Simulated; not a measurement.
# BeBH (triplet): B2PLYP, RPA-PBE over vertical spin and charge gaps, cc-pVDZ

How well do these functionals follow the top wave-function level for BeBH (triplet) over vertical spin and charge gaps?

The runs use an electronic-structure code, Gaussian basis; cc-pVDZ, all electrons in the functionals, frozen cores in the correlation of double hybrids and RPA.

Plan: B2PLYP, RPA-PBE, at charge 0, triplet; charge 0, singlet; charge 0, quintet; charge 1, doublet; charge 1, quartet.

23 further runs of the same task are left out: 11 for a known fault of the program, 5 that didn't finish, 7 set aside as unsound or not needed. Runs told in other sessions of the task aren't counted.

**1. The geometry**

The geometry is a PBE0/def2-TZVP stationary point (not a proven minimum).

3 atoms, charge 0, spin multiplicity 3.

Atoms are counted from 1 here; the program's logs count them from 0.

Bond lengths: B1–Be2 1.813 Å, B1–H3 1.189 Å. Angles: Be2–B1–H3 180.0°.

No dispersion term is added.

The geometry shown and the zero of energy belong to the point charge 0, triplet. The yardstick, FCI, and other wave-function levels (R restricted, U unrestricted, valence and pair active spaces) come from earlier runs.

**2. B2PLYP, charge 0, triplet**

The input, in.yaml:

```yaml
crystal:
  periodic: [false, false, false]
  atoms:
    - {symbol: B, position_ang: [0.000000, 0.000000, 0.207806]}
    - {symbol: Be, position_ang: [0.000000, 0.000000, -1.605007]}
    - {symbol: H, position_ang: [0.000000, 0.000000, 1.397201]}
basis:
  gaussian: {orbitals: cc-pVDZ}
magnetization: {spin_polarized: true, initial_magnetization: 2}
hamiltonian: {xc: {name: B2PLYP}}
correlation: {electrons: outside_noble_gas}
```

The run is started by

```console
$ dft run in.yaml --threads 1 --pin off --events-out ev --progress --plain --max-ram 2393MiB
```

The log of the run:

```text
Functional definition: B2PLYP
  name "B2PLYP"
  cite "Grimme, J. Chem. Phys. 124, 034108 (2006) doi:10.1063/1.2148954"
  cite "Becke, Phys. Rev. A 38, 3098 (1988) doi:10.1103/PhysRevA.38.3098"
  cite "Lee, Yang & Parr, Phys. Rev. B 37, 785 (1988) doi:10.1103/PhysRevB.37.785"
  parameter a = 0.53
  parameter c = 0.27
  exchange = (1 - a)*b88_x + a*exact_x
  correlation = (1 - c)*lyp_c + c*(mp2_os + mp2_ss)
307 factors; integrals over basis functions are off by at most 1.1e-3 eV
mean field evaluation 1: about -1083.4638 eV, gradient 1.4e1 eV
mean field evaluation 2: about -1083.4784 eV, gradient 1.4e1 eV
mean field evaluation 4: about -1085.6496 eV, gradient 1.2e0 eV
mean field evaluation 8: about -1085.7070 eV, gradient 1.3e-1 eV
mean field evaluation 16: about -1085.7088 eV, gradient 2.3e-4 eV
mean field evaluation 32: about -1086.7049 eV, gradient 7.1e-2 eV
mean field evaluation 64: about -1086.7050 eV, gradient 2.8e-6 eV
mean field -1086.70495592 eV, -39.9356705350 hartree, gradient 2.8e-6 eV, S^2 2.004598; 7 other end points of the search recorded, 0 dependent functions left out
2 core orbitals not correlated: weight in the atoms' cores, before any rotation towards them, 1.000 or more for the frozen orbitals, at most 0.000 for the correlated occupied ones
reference -1086.70507215 eV, -39.9356748065 hartree; 4, 2 occupied and 27, 29 virtual orbitals, 307 factors
second order -2.59503506 eV of doubles, -0.00000000 eV of singles
Total energy: -1087.40573162 eV, -39.9614235669 hartree
```

It took 0.75 s on 1 thread of AMD EPYC 9B45, shared host.

From the report: ⟨S²⟩ of the determinant 2.005 (pure triplet: 2.00).

**3. B2PLYP, charge 0, singlet**

Changes to in.yaml since step 2:

```diff
@@ -8,3 +8,3 @@
   gaussian: {orbitals: cc-pVDZ}
-magnetization: {spin_polarized: true, initial_magnetization: 2}
+magnetization: {spin_polarized: true, initial_magnetization: 0}
 hamiltonian: {xc: {name: B2PLYP}}
```

The command is unchanged.

The log of the run, cut to the lines that bear on the results:

```text
Functional definition: B2PLYP
  name "B2PLYP"
  cite "Grimme, J. Chem. Phys. 124, 034108 (2006) doi:10.1063/1.2148954"
  cite "Becke, Phys. Rev. A 38, 3098 (1988) doi:10.1103/PhysRevA.38.3098"
  cite "Lee, Yang & Parr, Phys. Rev. B 37, 785 (1988) doi:10.1103/PhysRevB.37.785"
[...]
307 factors; integrals over basis functions are off by at most 1.1e-3 eV
[...]
mean field -1086.59195256 eV, -39.9315177381 hartree, gradient 3.5e-7 eV, S^2 1.004379; 11 other end points of the search recorded, 0 dependent functions left out
2 core orbitals not correlated: weight in the atoms' cores, before any rotation towards them, 1.000 or more for the frozen orbitals, at most 0.000 for the correlated occupied ones
reference -1086.59206940 eV, -39.9315220319 hartree; 3, 3 occupied and 28, 28 virtual orbitals, 307 factors
second order -2.57555885 eV of doubles, -0.00000000 eV of singles
Total energy: -1087.28747029 eV, -39.9570775432 hartree
```

It took 1.1 s on 1 thread of AMD EPYC 9B45, shared host.

From the report: ⟨S²⟩ of the determinant 1.004 (pure singlet: 0.00). The determinant of B2PLYP (⟨S²⟩ 1.00) is far from a pure spin state, so its energy mixes those of several spin states; that is harmless only where they are near-degenerate.

From charge 0, triplet: +0.118 eV.

**4. B2PLYP, charge 0, quintet**

Changes to in.yaml since step 3:

```diff
@@ -8,3 +8,3 @@
   gaussian: {orbitals: cc-pVDZ}
-magnetization: {spin_polarized: true, initial_magnetization: 0}
+magnetization: {spin_polarized: true, initial_magnetization: 4}
 hamiltonian: {xc: {name: B2PLYP}}
```

Same command.

The log of the run, cut to the lines that bear on the results:

```text
Functional definition: B2PLYP
  name "B2PLYP"
  cite "Grimme, J. Chem. Phys. 124, 034108 (2006) doi:10.1063/1.2148954"
  cite "Becke, Phys. Rev. A 38, 3098 (1988) doi:10.1103/PhysRevA.38.3098"
  cite "Lee, Yang & Parr, Phys. Rev. B 37, 785 (1988) doi:10.1103/PhysRevB.37.785"
[...]
307 factors; integrals over basis functions are off by at most 1.1e-3 eV
[...]
mean field -1083.65162943 eV, -39.8234628561 hartree, gradient 2.3e-6 eV, S^2 6.000922; 0 other end points of the search recorded, 0 dependent functions left out
2 core orbitals not correlated: weight in the atoms' cores, before any rotation towards them, 1.000 or more for the frozen orbitals, at most 0.000 for the correlated occupied ones
reference -1083.65175347 eV, -39.8234674146 hartree; 5, 1 occupied and 26, 30 virtual orbitals, 307 factors
second order -2.17229091 eV of doubles, -0.00000000 eV of singles
Total energy: -1084.23827202 eV, -39.8450215737 hartree
```

It took 0.3 s on 1 thread of AMD EPYC 9B45, shared host.

From the report: ⟨S²⟩ of the determinant 6.001 (pure quintet: 6.00).

From charge 0, triplet: +3.167 eV.

**5. B2PLYP, charge 1, doublet**

Changes to in.yaml since step 4:

```diff
@@ -8,3 +8,4 @@
   gaussian: {orbitals: cc-pVDZ}
-magnetization: {spin_polarized: true, initial_magnetization: 4}
+total_charge: 1
+magnetization: {spin_polarized: true, initial_magnetization: 1}
 hamiltonian: {xc: {name: B2PLYP}}
```

The command is unchanged.

The log of the run, cut to the lines that bear on the results:

```text
Functional definition: B2PLYP
  name "B2PLYP"
  cite "Grimme, J. Chem. Phys. 124, 034108 (2006) doi:10.1063/1.2148954"
  cite "Becke, Phys. Rev. A 38, 3098 (1988) doi:10.1103/PhysRevA.38.3098"
  cite "Lee, Yang & Parr, Phys. Rev. B 37, 785 (1988) doi:10.1103/PhysRevB.37.785"
[...]
307 factors; integrals over basis functions are off by at most 1.1e-3 eV
[...]
mean field -1079.04358184 eV, -39.6541202306 hartree, gradient 2.6e-6 eV, S^2 0.765117; 8 other end points of the search recorded, 0 dependent functions left out
2 core orbitals not correlated: weight in the atoms' cores, before any rotation towards them, 1.000 or more for the frozen orbitals, at most 0.000 for the correlated occupied ones
reference -1079.04370175 eV, -39.6541246374 hartree; 3, 2 occupied and 28, 29 virtual orbitals, 307 factors
second order -2.33423158 eV of doubles, -0.00000000 eV of singles
Total energy: -1079.67394428 eV, -39.6772856230 hartree
```

It took 1.3 s on 1 thread of AMD EPYC 9B45, shared host.

From the report: ⟨S²⟩ of the determinant 0.765 (pure doublet: 0.75).

From charge 0, triplet: +7.732 eV.

**6. B2PLYP, charge 1, quartet**

Changes to in.yaml since step 5:

```diff
@@ -9,3 +9,3 @@
 total_charge: 1
-magnetization: {spin_polarized: true, initial_magnetization: 1}
+magnetization: {spin_polarized: true, initial_magnetization: 3}
 hamiltonian: {xc: {name: B2PLYP}}
```

The command is unchanged.

The log of the run, cut to the lines that bear on the results:

```text
Functional definition: B2PLYP
  name "B2PLYP"
  cite "Grimme, J. Chem. Phys. 124, 034108 (2006) doi:10.1063/1.2148954"
  cite "Becke, Phys. Rev. A 38, 3098 (1988) doi:10.1103/PhysRevA.38.3098"
  cite "Lee, Yang & Parr, Phys. Rev. B 37, 785 (1988) doi:10.1103/PhysRevB.37.785"
[...]
307 factors; integrals over basis functions are off by at most 1.1e-3 eV
[...]
mean field -1075.37784921 eV, -39.5194070410 hartree, gradient 4.7e-6 eV, S^2 3.750887; 7 other end points of the search recorded, 0 dependent functions left out
2 core orbitals not correlated: weight in the atoms' cores, before any rotation towards them, 1.000 or more for the frozen orbitals, at most 0.000 for the correlated occupied ones
reference -1075.37797324 eV, -39.5194115991 hartree; 4, 1 occupied and 27, 30 virtual orbitals, 307 factors
second order -2.14591164 eV of doubles, -0.00000000 eV of singles
Total energy: -1075.95736938 eV, -39.5407040146 hartree
```

Wall time 0.87 s (1 thread of AMD EPYC 9B45, shared host).

From the report: ⟨S²⟩ of the determinant 3.751 (pure quartet: 3.75).

From charge 0, triplet: +11.448 eV.

**7. RPA-PBE, charge 0, triplet**

The input, in.yaml:

```yaml
crystal:
  periodic: [false, false, false]
  atoms:
    - {symbol: B, position_ang: [0.000000, 0.000000, 0.207806]}
    - {symbol: Be, position_ang: [0.000000, 0.000000, -1.605007]}
    - {symbol: H, position_ang: [0.000000, 0.000000, 1.397201]}
basis:
  gaussian: {orbitals: cc-pVDZ}
magnetization: {spin_polarized: true, initial_magnetization: 2}
hamiltonian: {xc: {name: PBE}}
correlation: {method: rpa, electrons: outside_noble_gas}
```

The command is unchanged.

The log of the run, cut to the lines that bear on the results:

```text
Functional definition: PBE
  name "PBE"
  cite "Perdew, Burke & Ernzerhof, Phys. Rev. Lett. 77, 3865 (1996) doi:10.1103/PhysRevLett.77.3865"
  parent pbe
[...]
307 factors; integrals over basis functions are off by at most 1.1e-3 eV
[...]
mean field -1086.62749826 eV, -39.9328240185 hartree, gradient 4.8e-6 eV, S^2 2.005538; 13 other end points of the search recorded, 0 dependent functions left out
2 core orbitals not correlated: weight in the atoms' cores, before any rotation towards them, 1.000 or more for the frozen orbitals, at most 0.000 for the correlated occupied ones
reference -1081.77423720 eV, -39.7544699642 hartree; 4, 2 occupied and 27, 29 virtual orbitals, 307 factors
Total energy: -1087.05991606 eV, -39.9487150796 hartree
```

Wall time 1.7 s (1 thread of AMD EPYC 9B45, shared host).

From the report: ⟨S²⟩ of the determinant 2.006 (pure triplet: 2.00).

**8. RPA-PBE, charge 0, singlet**

Changes to in.yaml since step 7:

```diff
@@ -8,3 +8,3 @@
   gaussian: {orbitals: cc-pVDZ}
-magnetization: {spin_polarized: true, initial_magnetization: 2}
+magnetization: {spin_polarized: true, initial_magnetization: 0}
 hamiltonian: {xc: {name: PBE}}
```

The command is unchanged.

The log of the run, cut to the lines that bear on the results:

```text
Functional definition: PBE
  name "PBE"
  cite "Perdew, Burke & Ernzerhof, Phys. Rev. Lett. 77, 3865 (1996) doi:10.1103/PhysRevLett.77.3865"
  parent pbe
[...]
307 factors; integrals over basis functions are off by at most 1.1e-3 eV
[...]
mean field -1086.47721339 eV, -39.9273011512 hartree, gradient 1.7e-6 eV, S^2 1.002957; 16 other end points of the search recorded, 0 dependent functions left out
2 core orbitals not correlated: weight in the atoms' cores, before any rotation towards them, 1.000 or more for the frozen orbitals, at most 0.000 for the correlated occupied ones
reference -1081.73567056 eV, -39.7530526663 hartree; 3, 3 occupied and 28, 28 virtual orbitals, 307 factors
Total energy: -1086.93318817 eV, -39.9440579156 hartree
```

It took 2.7 s on 1 thread of AMD EPYC 9B45, shared host.

From the report: ⟨S²⟩ of the determinant 1.003 (pure singlet: 0.00). The determinant of RPA-PBE (⟨S²⟩ 1.00) is far from a pure spin state, so its energy mixes those of several spin states; that is harmless only where they are near-degenerate.

From charge 0, triplet: +0.127 eV.

**9. RPA-PBE, charge 0, quintet**

Changes to in.yaml since step 8:

```diff
@@ -8,3 +8,3 @@
   gaussian: {orbitals: cc-pVDZ}
-magnetization: {spin_polarized: true, initial_magnetization: 0}
+magnetization: {spin_polarized: true, initial_magnetization: 4}
 hamiltonian: {xc: {name: PBE}}
```

The command is unchanged.

The log of the run, cut to the lines that bear on the results:

```text
Functional definition: PBE
  name "PBE"
  cite "Perdew, Burke & Ernzerhof, Phys. Rev. Lett. 77, 3865 (1996) doi:10.1103/PhysRevLett.77.3865"
  parent pbe
[...]
307 factors; integrals over basis functions are off by at most 1.1e-3 eV
[...]
mean field -1083.86202661 eV, -39.8311948097 hartree, gradient 8.6e-6 eV, S^2 6.001214; 0 other end points of the search recorded, 0 dependent functions left out
2 core orbitals not correlated: weight in the atoms' cores, before any rotation towards them, 1.000 or more for the frozen orbitals, at most 0.000 for the correlated occupied ones
reference -1079.46587305 eV, -39.6696391464 hartree; 5, 1 occupied and 26, 30 virtual orbitals, 307 factors
Total energy: -1084.08075365 eV, -39.8392328804 hartree
```

Run time: 0.3 s. Hardware: 1 thread of AMD EPYC 9B45, shared host.

From the report: ⟨S²⟩ of the determinant 6.001 (pure quintet: 6.00).

From charge 0, triplet: +2.979 eV.

**10. RPA-PBE, charge 1, doublet**

Changes to in.yaml since step 9:

```diff
@@ -8,3 +8,4 @@
   gaussian: {orbitals: cc-pVDZ}
-magnetization: {spin_polarized: true, initial_magnetization: 4}
+total_charge: 1
+magnetization: {spin_polarized: true, initial_magnetization: 1}
 hamiltonian: {xc: {name: PBE}}
```

Launched as before.

The log of the run, cut to the lines that bear on the results:

```text
Functional definition: PBE
  name "PBE"
  cite "Perdew, Burke & Ernzerhof, Phys. Rev. Lett. 77, 3865 (1996) doi:10.1103/PhysRevLett.77.3865"
  parent pbe
[...]
307 factors; integrals over basis functions are off by at most 1.1e-3 eV
[...]
mean field -1078.86291663 eV, -39.6474809067 hartree, gradient 1.1e-6 eV, S^2 0.755261; 11 other end points of the search recorded, 0 dependent functions left out
2 core orbitals not correlated: weight in the atoms' cores, before any rotation towards them, 1.000 or more for the frozen orbitals, at most 0.000 for the correlated occupied ones
reference -1074.29102979 eV, -39.4794671642 hartree; 3, 2 occupied and 28, 29 virtual orbitals, 307 factors
Total energy: -1079.30825776 eV, -39.6638468912 hartree
```

Run time: 1.6 s. Hardware: 1 thread of AMD EPYC 9B45, shared host.

From the report: ⟨S²⟩ of the determinant 0.755 (pure doublet: 0.75).

From charge 0, triplet: +7.752 eV.

**11. RPA-PBE, charge 1, quartet**

Changes to in.yaml since step 10:

```diff
@@ -9,3 +9,3 @@
 total_charge: 1
-magnetization: {spin_polarized: true, initial_magnetization: 1}
+magnetization: {spin_polarized: true, initial_magnetization: 3}
 hamiltonian: {xc: {name: PBE}}
```

Same command.

The log of the run, cut to the lines that bear on the results:

```text
Functional definition: PBE
  name "PBE"
  cite "Perdew, Burke & Ernzerhof, Phys. Rev. Lett. 77, 3865 (1996) doi:10.1103/PhysRevLett.77.3865"
  parent pbe
[...]
307 factors; integrals over basis functions are off by at most 1.1e-3 eV
[...]
mean field -1075.54374129 eV, -39.5255034627 hartree, gradient 3.3e-6 eV, S^2 3.751624; 8 other end points of the search recorded, 0 dependent functions left out
2 core orbitals not correlated: weight in the atoms' cores, before any rotation towards them, 1.000 or more for the frozen orbitals, at most 0.000 for the correlated occupied ones
reference -1071.06306908 eV, -39.3608417962 hartree; 4, 1 occupied and 27, 30 virtual orbitals, 307 factors
Total energy: -1075.64628106 eV, -39.5292717296 hartree
```

It took 1.6 s on 1 thread of AMD EPYC 9B45, shared host.

From the report: ⟨S²⟩ of the determinant 3.752 (pure quartet: 3.75).

From charge 0, triplet: +11.414 eV.

**12. The comparison**

The yardstick is full CI for this spin, exact in this basis with these frozen cores. It comes from earlier runs at the same points. Energies in eV, counted from charge 0, triplet; blanks weren't run or aren't comparable.

| level | triplet to singlet | triplet to quintet | ionisation to the doublet cation | ionisation to the quartet cation |
| --- | --- | --- | --- | --- |
| FCI | 0.343 | 2.840 | 7.770 | 11.221 |
| B2PLYP |  | 3.167 | 7.732 | 11.448 |
| RPA-PBE |  | 2.979 | 7.752 | 11.414 |

Largest miss and mean time a point (FCI took 21 s a point; shared hosts):

| level | largest miss (eV) | where | time a point |
| --- | --- | --- | --- |
| B2PLYP | +0.327 | triplet to quintet | 0.86 s |
| RPA-PBE | +0.193 | ionisation to the quartet cation | 1.6 s |

**13. Results**

| quantity | value |
| --- | --- |
| triplet to singlet, FCI | 0.343 eV |
| triplet to quintet, FCI | 2.840 eV |
| ionisation to the doublet cation, FCI | 7.770 eV |
| ionisation to the quartet cation, FCI | 11.221 eV |
| largest miss, B2PLYP | +0.327 eV (triplet to quintet) |
| largest miss, RPA-PBE | +0.193 eV (ionisation to the quartet cation) |

In words: Of the functionals, RPA-PBE keep the smallest largest miss at the points compared (at most 0.193 eV) and B2PLYP strays most (0.327 eV, at triplet to quintet). B2PLYP, RPA-PBE clearly break the spin symmetry at some points (⟨S²⟩ up to 1.00 above the pure value), so energy there is bought with a mixed spin. Functionals and the yardstick converge differently with the basis, so part of each miss in cc-pVDZ is the basis.
